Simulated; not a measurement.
# MgNH (singlet): PBE, r2SCAN, PBE0, B3LYP, wB97M-V, B2PLYP, RKS PBE0 over vertical spin and charge gaps and displaced geometries, cc-pVTZ, part 2 of 3

Gaussian basis; cc-pVTZ, all electrons in the functionals, frozen cores in the correlation of double hybrids and RPA.

### 14 B3LYP, charge 0, singlet

The input, in.yaml:

```yaml
crystal:
  periodic: [false, false, false]
  atoms:
    - {symbol: N, position_ang: [0.000000, -0.119822, 1.130739]}
    - {symbol: Mg, position_ang: [0.000000, 0.035402, -0.716556]}
    - {symbol: H, position_ang: [0.000000, 0.811440, 1.565553]}
basis:
  gaussian: {orbitals: cc-pVTZ}
magnetization: {spin_polarized: true, initial_magnetization: 0}
hamiltonian: {xc: {name: B3LYP}}
```

Started as:

```sh
> dft run in.yaml --threads 1 --pin off --events-out ev --progress --plain --max-ram 2393MiB
```

The program printed (excerpt; [...] marks lines left out):

```text
Functional definition: B3LYP
  name "B3LYP"
  cite "Stephens, Devlin, Chabalowski & Frisch, J. Phys. Chem. 98, 11623 (1994) doi:10.1021/j100096a001"
  cite "Becke, Phys. Rev. A 38, 3098 (1988) doi:10.1103/PhysRevA.38.3098"
  cite "Lee, Yang & Parr, Phys. Rev. B 37, 785 (1988) doi:10.1103/PhysRevB.37.785"
  cite "Vosko, Wilk & Nusair, Can. J. Phys. 58, 1200 (1980) doi:10.1139/p80-159"
[...]
509 factors; their error is unknown
[...]
mean field -6949.30548016 eV, -255.3822659874 hartree, gradient 5.8e-6 eV, S^2 0.781797; 13 other end points of the search recorded, 0 dependent functions left out
reference -6949.30568503 eV, -255.3822735161 hartree; 10, 10 occupied and 68, 68 virtual orbitals, 509 factors
Total energy: -6949.30568503 eV, -255.3822735161 hartree
```

Run time: 55 s. Hardware: 1 thread of AMD EPYC, shared host.

From the report: ⟨S²⟩ of the determinant 0.782 (pure singlet: 0.00). The determinant is far from a pure spin state, so its energy mixes those of several spin states (harmless only where they are near-degenerate, as at dissociation).

### 15 B3LYP, charge 1, doublet

in.yaml, as its differences from that of step 14:

```diff
@@ -8,3 +8,4 @@
   gaussian: {orbitals: cc-pVTZ}
-magnetization: {spin_polarized: true, initial_magnetization: 0}
+total_charge: 1
+magnetization: {spin_polarized: true, initial_magnetization: 1}
 hamiltonian: {xc: {name: B3LYP}}
```

Launched as before.

The program printed (excerpt; [...] marks lines left out):

```text
Functional definition: B3LYP
  name "B3LYP"
  cite "Stephens, Devlin, Chabalowski & Frisch, J. Phys. Chem. 98, 11623 (1994) doi:10.1021/j100096a001"
  cite "Becke, Phys. Rev. A 38, 3098 (1988) doi:10.1103/PhysRevA.38.3098"
  cite "Lee, Yang & Parr, Phys. Rev. B 37, 785 (1988) doi:10.1103/PhysRevB.37.785"
  cite "Vosko, Wilk & Nusair, Can. J. Phys. 58, 1200 (1980) doi:10.1139/p80-159"
[...]
509 factors; their error is unknown
[...]
mean field -6942.14911541 eV, -255.1192744335 hartree, gradient 1.6e-5 eV, S^2 0.799968; 3 other end points of the search recorded, 0 dependent functions left out
reference -6942.14934039 eV, -255.1192827014 hartree; 10, 9 occupied and 68, 69 virtual orbitals, 509 factors
Total energy: -6942.14934039 eV, -255.1192827014 hartree
```

It took 6.5 s on 1 thread of AMD EPYC, shared host.

From the report: ⟨S²⟩ of the determinant 0.800 (pure doublet: 0.75).

From charge 0, singlet: +165.0 kcal/mol.

### 16 B3LYP, displaced geometry v1

The input, in.yaml:

```yaml
crystal:
  periodic: [false, false, false]
  atoms:
    - {symbol: N, position_ang: [-0.000693, -0.110951, 1.139011]}
    - {symbol: Mg, position_ang: [-0.001526, 0.028131, -0.719437]}
    - {symbol: H, position_ang: [0.046438, 0.863479, 1.520059]}
basis:
  gaussian: {orbitals: cc-pVTZ}
magnetization: {spin_polarized: true, initial_magnetization: 0}
hamiltonian: {xc: {name: B3LYP}}
```

The command is unchanged.

The program printed (excerpt; [...] marks lines left out):

```text
Functional definition: B3LYP
  name "B3LYP"
  cite "Stephens, Devlin, Chabalowski & Frisch, J. Phys. Chem. 98, 11623 (1994) doi:10.1021/j100096a001"
  cite "Becke, Phys. Rev. A 38, 3098 (1988) doi:10.1103/PhysRevA.38.3098"
  cite "Lee, Yang & Parr, Phys. Rev. B 37, 785 (1988) doi:10.1103/PhysRevB.37.785"
  cite "Vosko, Wilk & Nusair, Can. J. Phys. 58, 1200 (1980) doi:10.1139/p80-159"
[...]
509 factors; their error is unknown
[...]
mean field -6949.29652643 eV, -255.3819369440 hartree, gradient 8.2e-6 eV, S^2 0.791840; 12 other end points of the search recorded, 0 dependent functions left out
reference -6949.29673219 eV, -255.3819445053 hartree; 10, 10 occupied and 68, 68 virtual orbitals, 509 factors
Total energy: -6949.29673219 eV, -255.3819445053 hartree
```

It took 35 s on 1 thread of AMD EPYC, shared host.

From the report: ⟨S²⟩ of the determinant 0.792 (pure singlet: 0.00). The determinant is far from a pure spin state, so its energy mixes those of several spin states (harmless only where they are near-degenerate, as at dissociation).

From charge 0, singlet: +0.2 kcal/mol.

### 17 B3LYP, displaced geometry v2

The input, in.yaml:

```yaml
crystal:
  periodic: [false, false, false]
  atoms:
    - {symbol: N, position_ang: [0.104177, -0.124382, 1.123485]}
    - {symbol: Mg, position_ang: [-0.060697, 0.039216, -0.712217]}
    - {symbol: H, position_ang: [0.015924, 0.782830, 1.561712]}
basis:
  gaussian: {orbitals: cc-pVTZ}
magnetization: {spin_polarized: true, initial_magnetization: 0}
hamiltonian: {xc: {name: B3LYP}}
```

Same command.

The program printed (excerpt; [...] marks lines left out):

```text
Functional definition: B3LYP
  name "B3LYP"
  cite "Stephens, Devlin, Chabalowski & Frisch, J. Phys. Chem. 98, 11623 (1994) doi:10.1021/j100096a001"
  cite "Becke, Phys. Rev. A 38, 3098 (1988) doi:10.1103/PhysRevA.38.3098"
  cite "Lee, Yang & Parr, Phys. Rev. B 37, 785 (1988) doi:10.1103/PhysRevB.37.785"
  cite "Vosko, Wilk & Nusair, Can. J. Phys. 58, 1200 (1980) doi:10.1139/p80-159"
[...]
509 factors; their error is unknown
[...]
mean field -6949.29415689 eV, -255.3818498650 hartree, gradient 3.3e-6 eV, S^2 0.771333; 12 other end points of the search recorded, 0 dependent functions left out
reference -6949.29436149 eV, -255.3818573840 hartree; 10, 10 occupied and 68, 68 virtual orbitals, 509 factors
Total energy: -6949.29436149 eV, -255.3818573840 hartree
```

Run time: 67 s. Hardware: 1 thread of AMD EPYC, shared host.

From the report: ⟨S²⟩ of the determinant 0.771 (pure singlet: 0.00). The determinant is far from a pure spin state, so its energy mixes those of several spin states (harmless only where they are near-degenerate, as at dissociation).

From charge 0, singlet: +0.3 kcal/mol.

### 18 wB97M-V, charge 0, singlet

The input, in.yaml:

```yaml
crystal:
  periodic: [false, false, false]
  atoms:
    - {symbol: N, position_ang: [0.000000, -0.119822, 1.130739]}
    - {symbol: Mg, position_ang: [0.000000, 0.035402, -0.716556]}
    - {symbol: H, position_ang: [0.000000, 0.811440, 1.565553]}
basis:
  gaussian: {orbitals: cc-pVTZ}
magnetization: {spin_polarized: true, initial_magnetization: 0}
hamiltonian: {xc: {name: wB97M-V}}
output: {orbitals: {seedname: orbitals}}
```

The command is unchanged.

The program printed (excerpt; [...] marks lines left out):

```text
Functional definition: wB97M-V
  name "wB97M-V"
  cite "Mardirossian & Head-Gordon, J. Chem. Phys. 144, 214110 (2016) doi:10.1063/1.4952647"
  cite "Becke, J. Chem. Phys. 107, 8554 (1997) doi:10.1063/1.475007"
  cite "Vydrov & Van Voorhis, J. Chem. Phys. 133, 244103 (2010) doi:10.1063/1.3521275"
  # Of w^i u^j: cxij and so on, Table III.
[...]
  gx(w, u) = 1 - cx + cx01*u + cx10*w
[...]
      + integral(e_c_pw_mod_opposite_spin*gos(b97_w_opposite, b97_u_opposite)) + vv10(b, c)
509 factors; their error is unknown
114 factors; integrals over basis functions are off by at most 5.5e-5 eV
[...]
mean field -6947.60033847 eV, -255.3196031861 hartree, gradient 5.1e-6 eV, S^2 0.878653; 6 other end points of the search recorded, 0 dependent functions left out
reference -6947.60038616 eV, -255.3196049388 hartree; 10, 10 occupied and 68, 68 virtual orbitals, 509 factors
Total energy: -6947.60038616 eV, -255.3196049388 hartree
```

Run time: 2.1 min. Hardware: 1 thread of AMD EPYC, shared host; peak memory 0.26 GiB.

From the report: ⟨S²⟩ of the determinant 0.879 (pure singlet: 0.00). The determinant is far from a pure spin state, so its energy mixes those of several spin states (harmless only where they are near-degenerate, as at dissociation).

### 19 wB97M-V, charge 1, doublet

in.yaml, as its differences from that of step 18:

```diff
@@ -8,4 +8,5 @@
   gaussian: {orbitals: cc-pVTZ}
-magnetization: {spin_polarized: true, initial_magnetization: 0}
+total_charge: 1
+magnetization: {spin_polarized: true, initial_magnetization: 1}
 hamiltonian: {xc: {name: wB97M-V}}
-output: {orbitals: {seedname: orbitals}}
+output: {forces: true, orbitals: {seedname: orbitals}}
```

Same command.

The program printed:

```text
Functional definition: wB97M-V
  name "wB97M-V"
  cite "Mardirossian & Head-Gordon, J. Chem. Phys. 144, 214110 (2016) doi:10.1063/1.4952647"
  cite "Becke, J. Chem. Phys. 107, 8554 (1997) doi:10.1063/1.475007"
  cite "Vydrov & Van Voorhis, J. Chem. Phys. 133, 244103 (2010) doi:10.1063/1.3521275"
  # Of w^i u^j: cxij and so on, Table III.
  parameter omega = 0.3/bohr
  parameter cx = 0.15
  parameter cx01 = 1.007
  parameter cx10 = 0.259
  parameter css00 = 0.443
  parameter css04 = -1.437
  parameter css10 = -4.535
  parameter css20 = -3.390
  parameter css43 = 4.278
  parameter cos00 = 1.000
  parameter cos10 = 1.358
  parameter cos20 = 2.924
  parameter cos21 = -8.812
  parameter cos60 = -1.390
  parameter cos61 = 9.142
  parameter b = 6.0
  parameter c = 0.01
  gx(w, u) = 1 - cx + cx01*u + cx10*w
  gss(w, u) = css00 + css04*u^4 + css10*w + css20*w^2 + css43*w^4*u^3
  gos(w, u) = cos00 + cos10*w + (cos20 + cos21*u)*w^2 + (cos60 + cos61*u)*w^6
  exchange = spin_sum(e_x_unif_sr(omega)*gx(b97_w, b97_u_x)) + cx*exact_x_sr(omega) + exact_x_lr(omega)
  correlation = spin_sum(e_c_pw_mod_same_spin*gss(b97_w, b97_u_same))
      + integral(e_c_pw_mod_opposite_spin*gos(b97_w_opposite, b97_u_opposite)) + vv10(b, c)
509 factors; their error is unknown
114 factors; integrals over basis functions are off by at most 5.5e-5 eV
mean field evaluation 1: about -6928.7042 eV, gradient 5.4e1 eV
mean field evaluation 2: about -6898.7668 eV, gradient 7.5e1 eV
mean field evaluation 4: about -6940.6043 eV, gradient 1.4e0 eV
mean field evaluation 8: about -6940.6457 eV, gradient 1.6e-1 eV
mean field evaluation 16: about -6940.6892 eV, gradient 1.3e-3 eV
mean field -6940.68920065 eV, -255.0656235559 hartree, gradient 3.6e-5 eV, S^2 0.769163; 1 other end points of the search recorded, 0 dependent functions left out
the calculation of the forces begins
reference -6940.68926434 eV, -255.0656258963 hartree; 10, 9 occupied and 68, 69 virtual orbitals, 509 factors
Total energy: -6940.68926434 eV, -255.0656258963 hartree
Atom 0 at     0.000000    -0.119822     1.130739 Å, force    -0.000000     0.173402     1.009055 eV/Å
Atom 1 at     0.000000     0.035402    -0.716556 Å, force    -0.000000    -0.062935    -1.298808 eV/Å
Atom 2 at     0.000000     0.811440     1.565553 Å, force     0.000000    -0.110467     0.289753 eV/Å
Dipole moment:    -0.000000     0.246259    -1.367453 e Å
```

Wall time 30 s (1 thread of AMD EPYC, shared host); peak memory 0.26 GiB.

From the report: ⟨S²⟩ of the determinant 0.769 (pure doublet: 0.75).

From charge 0, singlet: +159.4 kcal/mol.

### 20 wB97M-V, displaced geometry v1

The input, in.yaml:

```yaml
crystal:
  periodic: [false, false, false]
  atoms:
    - {symbol: N, position_ang: [-0.000693, -0.110951, 1.139011]}
    - {symbol: Mg, position_ang: [-0.001526, 0.028131, -0.719437]}
    - {symbol: H, position_ang: [0.046438, 0.863479, 1.520059]}
basis:
  gaussian: {orbitals: cc-pVTZ}
magnetization: {spin_polarized: true, initial_magnetization: 0}
hamiltonian: {xc: {name: wB97M-V}}
output: {forces: true, orbitals: {seedname: orbitals}}
```

Launched as before.

The program printed:

```text
Functional definition: wB97M-V
  name "wB97M-V"
  cite "Mardirossian & Head-Gordon, J. Chem. Phys. 144, 214110 (2016) doi:10.1063/1.4952647"
  cite "Becke, J. Chem. Phys. 107, 8554 (1997) doi:10.1063/1.475007"
  cite "Vydrov & Van Voorhis, J. Chem. Phys. 133, 244103 (2010) doi:10.1063/1.3521275"
  # Of w^i u^j: cxij and so on, Table III.
  parameter omega = 0.3/bohr
  parameter cx = 0.15
  parameter cx01 = 1.007
  parameter cx10 = 0.259
  parameter css00 = 0.443
  parameter css04 = -1.437
  parameter css10 = -4.535
  parameter css20 = -3.390
  parameter css43 = 4.278
  parameter cos00 = 1.000
  parameter cos10 = 1.358
  parameter cos20 = 2.924
  parameter cos21 = -8.812
  parameter cos60 = -1.390
  parameter cos61 = 9.142
  parameter b = 6.0
  parameter c = 0.01
  gx(w, u) = 1 - cx + cx01*u + cx10*w
  gss(w, u) = css00 + css04*u^4 + css10*w + css20*w^2 + css43*w^4*u^3
  gos(w, u) = cos00 + cos10*w + (cos20 + cos21*u)*w^2 + (cos60 + cos61*u)*w^6
  exchange = spin_sum(e_x_unif_sr(omega)*gx(b97_w, b97_u_x)) + cx*exact_x_sr(omega) + exact_x_lr(omega)
  correlation = spin_sum(e_c_pw_mod_same_spin*gss(b97_w, b97_u_same))
      + integral(e_c_pw_mod_opposite_spin*gos(b97_w_opposite, b97_u_opposite)) + vv10(b, c)
509 factors; their error is unknown
114 factors; integrals over basis functions are off by at most 5.6e-5 eV
mean field evaluation 1: about -6935.6559 eV, gradient 4.8e1 eV
mean field evaluation 2: about -6858.0315 eV, gradient 9.7e1 eV
mean field evaluation 4: about -6947.1556 eV, gradient 3.4e0 eV
mean field evaluation 8: about -6947.3075 eV, gradient 1.3e-1 eV
mean field evaluation 16: about -6947.3500 eV, gradient 1.4e-4 eV
mean field evaluation 32: about -6947.5486 eV, gradient 1.9e-2 eV
mean field evaluation 64: about -6947.5902 eV, gradient 1.5e-4 eV
mean field -6947.59018619 eV, -255.3192300969 hartree, gradient 4.2e-7 eV, S^2 0.898276; 6 other end points of the search recorded, 0 dependent functions left out
the calculation of the forces begins
reference -6947.59023383 eV, -255.3192318474 hartree; 10, 10 occupied and 68, 68 virtual orbitals, 509 factors
Total energy: -6947.59023383 eV, -255.3192318474 hartree
Atom 0 at    -0.000693    -0.110951     1.139011 Å, force     0.044245     0.826144     1.407526 eV/Å
Atom 1 at    -0.001526     0.028131    -0.719437 Å, force    -0.008728    -0.064928    -1.439088 eV/Å
Atom 2 at     0.046438     0.863479     1.520059 Å, force    -0.035517    -0.761217     0.031563 eV/Å
Dipole moment:    -0.156552     0.209684    -0.513734 e Å
```

It took 99 s on 1 thread of AMD EPYC, shared host; peak memory 0.26 GiB.

From the report: ⟨S²⟩ of the determinant 0.898 (pure singlet: 0.00). The determinant is far from a pure spin state, so its energy mixes those of several spin states (harmless only where they are near-degenerate, as at dissociation).

From charge 0, singlet: +0.2 kcal/mol.

### 21 wB97M-V, displaced geometry v2

The input, in.yaml:

```yaml
crystal:
  periodic: [false, false, false]
  atoms:
    - {symbol: N, position_ang: [0.104177, -0.124382, 1.123485]}
    - {symbol: Mg, position_ang: [-0.060697, 0.039216, -0.712217]}
    - {symbol: H, position_ang: [0.015924, 0.782830, 1.561712]}
basis:
  gaussian: {orbitals: cc-pVTZ}
magnetization: {spin_polarized: true, initial_magnetization: 0}
hamiltonian: {xc: {name: wB97M-V}}
output: {forces: true, orbitals: {seedname: orbitals}}
```

Same command.

The program printed:

```text
Functional definition: wB97M-V
  name "wB97M-V"
  cite "Mardirossian & Head-Gordon, J. Chem. Phys. 144, 214110 (2016) doi:10.1063/1.4952647"
  cite "Becke, J. Chem. Phys. 107, 8554 (1997) doi:10.1063/1.475007"
  cite "Vydrov & Van Voorhis, J. Chem. Phys. 133, 244103 (2010) doi:10.1063/1.3521275"
  # Of w^i u^j: cxij and so on, Table III.
  parameter omega = 0.3/bohr
  parameter cx = 0.15
  parameter cx01 = 1.007
  parameter cx10 = 0.259
  parameter css00 = 0.443
  parameter css04 = -1.437
  parameter css10 = -4.535
  parameter css20 = -3.390
  parameter css43 = 4.278
  parameter cos00 = 1.000
  parameter cos10 = 1.358
  parameter cos20 = 2.924
  parameter cos21 = -8.812
  parameter cos60 = -1.390
  parameter cos61 = 9.142
  parameter b = 6.0
  parameter c = 0.01
  gx(w, u) = 1 - cx + cx01*u + cx10*w
  gss(w, u) = css00 + css04*u^4 + css10*w + css20*w^2 + css43*w^4*u^3
  gos(w, u) = cos00 + cos10*w + (cos20 + cos21*u)*w^2 + (cos60 + cos61*u)*w^6
  exchange = spin_sum(e_x_unif_sr(omega)*gx(b97_w, b97_u_x)) + cx*exact_x_sr(omega) + exact_x_lr(omega)
  correlation = spin_sum(e_c_pw_mod_same_spin*gss(b97_w, b97_u_same))
      + integral(e_c_pw_mod_opposite_spin*gos(b97_w_opposite, b97_u_opposite)) + vv10(b, c)
509 factors; their error is unknown
114 factors; integrals over basis functions are off by at most 5.4e-5 eV
mean field evaluation 1: about -6935.3863 eV, gradient 4.9e1 eV
mean field evaluation 2: about -6855.8499 eV, gradient 9.8e1 eV
mean field evaluation 4: about -6947.1441 eV, gradient 3.6e0 eV
mean field evaluation 8: about -6947.3069 eV, gradient 1.3e-1 eV
mean field evaluation 16: about -6947.3498 eV, gradient 1.2e-4 eV
mean field evaluation 32: about -6947.5613 eV, gradient 1.4e-2 eV
mean field evaluation 64: about -6947.5892 eV, gradient 1.6e-4 eV
mean field -6947.58923470 eV, -255.3191951301 hartree, gradient 4.9e-6 eV, S^2 0.864826; 6 other end points of the search recorded, 0 dependent functions left out
the calculation of the forces begins
reference -6947.58928263 eV, -255.3191968915 hartree; 10, 10 occupied and 68, 68 virtual orbitals, 509 factors
Total energy: -6947.58928263 eV, -255.3191968915 hartree
Atom 0 at     0.104177    -0.124382     1.123485 Å, force     0.127260    -0.417857     0.911468 eV/Å
Atom 1 at    -0.060697     0.039216    -0.712217 Å, force    -0.109865    -0.040742    -1.482834 eV/Å
Atom 2 at     0.015924     0.782830     1.561712 Å, force    -0.017396     0.458599     0.571366 eV/Å
Dipole moment:    -0.237066     0.170689    -0.506145 e Å
```

It took 2.3 min on 1 thread of AMD EPYC, shared host; peak memory 0.26 GiB.

From the report: ⟨S²⟩ of the determinant 0.865 (pure singlet: 0.00). The determinant is far from a pure spin state, so its energy mixes those of several spin states (harmless only where they are near-degenerate, as at dissociation).

From charge 0, singlet: +0.3 kcal/mol.

### 22 B2PLYP, charge 0, singlet

The input, in.yaml:

```yaml
crystal:
  periodic: [false, false, false]
  atoms:
    - {symbol: N, position_ang: [0.000000, -0.119822, 1.130739]}
    - {symbol: Mg, position_ang: [0.000000, 0.035402, -0.716556]}
    - {symbol: H, position_ang: [0.000000, 0.811440, 1.565553]}
basis:
  gaussian: {orbitals: cc-pVTZ}
magnetization: {spin_polarized: true, initial_magnetization: 0}
hamiltonian: {xc: {name: B2PLYP}}
correlation: {electrons: outside_noble_gas}
```

Launched as before.

The program printed (excerpt; [...] marks lines left out):

```text
Functional definition: B2PLYP
  name "B2PLYP"
  cite "Grimme, J. Chem. Phys. 124, 034108 (2006) doi:10.1063/1.2148954"
  cite "Becke, Phys. Rev. A 38, 3098 (1988) doi:10.1103/PhysRevA.38.3098"
  cite "Lee, Yang & Parr, Phys. Rev. B 37, 785 (1988) doi:10.1103/PhysRevB.37.785"
[...]
450 factors; integrals over basis functions are off by at most 1.2e-3 eV
[...]
mean field -6942.62042044 eV, -255.1365945742 hartree, gradient 1.5e-6 eV, S^2 1.005535; 5 other end points of the search recorded, 0 dependent functions left out
6 core orbitals not correlated: weight in the atoms' cores, before any rotation towards them, 1.000 or more for the frozen orbitals, at most 0.000 for the correlated occupied ones
reference -6942.62054769 eV, -255.1365992502 hartree; 4, 4 occupied and 68, 68 virtual orbitals, 450 factors
second order -6.50102425 eV of doubles, -0.00000000 eV of singles
Total energy: -6944.37582423 eV, -255.2011044736 hartree
```

Run time: 43 s. Hardware: 1 thread of AMD EPYC, shared host.

From the report: ⟨S²⟩ of the determinant 1.006 (pure singlet: 0.00). The determinant is far from a pure spin state, so its energy mixes those of several spin states (harmless only where they are near-degenerate, as at dissociation).

### 23 B2PLYP, charge 1, doublet

in.yaml, as its differences from that of step 22:

```diff
@@ -8,3 +8,4 @@
   gaussian: {orbitals: cc-pVTZ}
-magnetization: {spin_polarized: true, initial_magnetization: 0}
+total_charge: 1
+magnetization: {spin_polarized: true, initial_magnetization: 1}
 hamiltonian: {xc: {name: B2PLYP}}
```

Launched as before.

The program printed (excerpt; [...] marks lines left out):

```text
Functional definition: B2PLYP
  name "B2PLYP"
  cite "Grimme, J. Chem. Phys. 124, 034108 (2006) doi:10.1063/1.2148954"
  cite "Becke, Phys. Rev. A 38, 3098 (1988) doi:10.1103/PhysRevA.38.3098"
  cite "Lee, Yang & Parr, Phys. Rev. B 37, 785 (1988) doi:10.1103/PhysRevB.37.785"
[...]
450 factors; integrals over basis functions are off by at most 1.2e-3 eV
[...]
mean field -6935.63369417 eV, -254.8798371194 hartree, gradient 7.5e-6 eV, S^2 0.899065; 5 other end points of the search recorded, 0 dependent functions left out
6 core orbitals not correlated: weight in the atoms' cores, before any rotation towards them, 1.000 or more for the frozen orbitals, at most 0.000 for the correlated occupied ones
reference -6935.63383463 eV, -254.8798422814 hartree; 4, 3 occupied and 68, 69 virtual orbitals, 450 factors
second order -6.43883486 eV of doubles, -0.00000000 eV of singles
Total energy: -6937.37232005 eV, -254.9437304419 hartree
```

It took 16 s on 1 thread of AMD EPYC, shared host.

From the report: ⟨S²⟩ of the determinant 0.899 (pure doublet: 0.75).

From charge 0, singlet: +161.5 kcal/mol.

### 24 B2PLYP, displaced geometry v1

The input, in.yaml:

```yaml
crystal:
  periodic: [false, false, false]
  atoms:
    - {symbol: N, position_ang: [-0.000693, -0.110951, 1.139011]}
    - {symbol: Mg, position_ang: [-0.001526, 0.028131, -0.719437]}
    - {symbol: H, position_ang: [0.046438, 0.863479, 1.520059]}
basis:
  gaussian: {orbitals: cc-pVTZ}
magnetization: {spin_polarized: true, initial_magnetization: 0}
hamiltonian: {xc: {name: B2PLYP}}
correlation: {electrons: outside_noble_gas}
```

Same command.

The program printed (excerpt; [...] marks lines left out):

```text
Functional definition: B2PLYP
  name "B2PLYP"
  cite "Grimme, J. Chem. Phys. 124, 034108 (2006) doi:10.1063/1.2148954"
  cite "Becke, Phys. Rev. A 38, 3098 (1988) doi:10.1103/PhysRevA.38.3098"
  cite "Lee, Yang & Parr, Phys. Rev. B 37, 785 (1988) doi:10.1103/PhysRevB.37.785"
[...]
451 factors; integrals over basis functions are off by at most 9.1e-4 eV
[...]
mean field -6942.60395749 eV, -255.1359895718 hartree, gradient 1.1e-6 eV, S^2 1.005720; 5 other end points of the search recorded, 0 dependent functions left out
6 core orbitals not correlated: weight in the atoms' cores, before any rotation towards them, 1.000 or more for the frozen orbitals, at most 0.000 for the correlated occupied ones
reference -6942.60408538 eV, -255.1359942716 hartree; 4, 4 occupied and 68, 68 virtual orbitals, 451 factors
second order -6.53268733 eV of doubles, -0.00000000 eV of singles
Total energy: -6944.36791096 eV, -255.2008136661 hartree
```

Run time: 26 s. Hardware: 1 thread of AMD EPYC, shared host.

From the report: ⟨S²⟩ of the determinant 1.006 (pure singlet: 0.00). The determinant is far from a pure spin state, so its energy mixes those of several spin states (harmless only where they are near-degenerate, as at dissociation).

From charge 0, singlet: +0.2 kcal/mol.

(Continued in part 3 of 3.)
